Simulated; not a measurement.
In DFT-HSE06 with PAW potentials, BaO in the rock salt structure (Fm-3m) relaxes to a = 5.531 Å. Ba has 6 nearest neighbours from 2.77 Å (octahedral); O has 6 nearest neighbours from 2.77 Å (octahedral).

The Kohn–Sham gap is 3.30 eV (direct). The valence maximum lies at X and the conduction minimum at X (3 equivalent valleys).

The bulk modulus is 75.4 GPa. Bader charges are Ba +1.50, O -1.50 e.

Measured, for comparison: gap (eV) 4.40 [temperature not stated; as given in arXiv:2211.14644] against 3.30 (no spin–orbit coupling); a (Å) 5.540 [room temperature; 300 K; as given in Juan A. Santana, Jaron T. Krogel, Paul R. C. Kent et al., The Journal of Chemical Physics (2016), arXiv:1608.06321] against 5.531; B₀ (GPa) 74.1 [room temperature; 300 K; as given in Juan A. Santana, Jaron T. Krogel, Paul R. C. Kent et al., The Journal of Chemical Physics (2016), arXiv:1608.06321] against 75.4. The calculation is for a static lattice.

Symmetry was held in the HSE06 relaxation. The hybrid was solved on a coarse mesh, the path and, where they were found, the r²SCAN edge points; its band edges are the extreme levels among these. Scalar-relativistic: spin–orbit coupling is off unless named, which matters more the heavier the elements.

Potentials: the later of the program's two PAW sets.
